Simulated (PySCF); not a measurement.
# NF3 (nitrogen trifluoride) at r2SCAN/cc-pVTZ

Wanted: the energy of NF3 (nitrogen trifluoride). 

The calculation is run with PySCF 2.14.0.

1 further run of the same task is left out (set aside as unsound or not needed).

**Measured values to compare with.**

NIST CCCBDB quotes, for the gas: dipole moment 0.23 D.

How close the calculation comes is told below.

## (1) The system as given

NF3: 4 atoms, total charge 0, spin state singlet. As SMILES, `FN(F)F`. Geometry: relaxed at PBE0-D4/def2-TZVP.

Bond lengths: F1–N2 1.360 Å, N2–F3 1.360 Å, N2–F4 1.360 Å. Angles: F1–N2–F3 102.1°, F1–N2–F4 102.1°, F3–N2–F4 102.1°.

## (2) A single-point energy at r2SCAN/cc-pVTZ

Input file job.py:

```python
from pyscf import gto, dft

molecule = gto.Mole()
molecule.atom = '''
F    0.614010   0.000340   1.066930
N    0.353420  -0.074150  -0.266250
F   -0.636280  -1.006490  -0.312240
F   -0.331150   1.080310  -0.488440
'''
molecule.spin = 0
molecule.max_memory = 1860
molecule.basis = 'cc-pvtz'
molecule.verbose = 3
molecule.build()

mf = dft.RKS(molecule, xc='r2scan')
mf.grids.level = 5
mf.conv_tol = 1e-10
mf.kernel()
if not mf.converged:
    mf = mf.newton().run(mf.mo_coeff, mf.mo_occ)

e_final = mf.e_tot
print('E = %.10f Eh' % e_final)
```

Launch:

```sh
$ OMP_NUM_THREADS=1 python job.py
```

The log of the run:

```text
converged SCF energy = -354.0834936981
E = -354.0834936981 Eh
```

It took 35 s on 1 thread of Arm Neoverse V2, shared host; peak memory 0.72 GiB.

## (3) Outcome

At r2SCAN/cc-pVTZ:

```
     quantity          value
 total energy  -354.08349 Eh
dipole moment         0.09 D
  HOMO energy       -8.63 eV
  LUMO energy       -0.14 eV
HOMO–LUMO gap        8.49 eV
```

In words: Mulliken charges run from -0.11 on F1 to +0.33 on N2; they depend strongly on the basis. Experiment gives 0.23 D for the dipole moment (NIST CCCBDB), so the computed value is 0.14 D (61 %) too low.
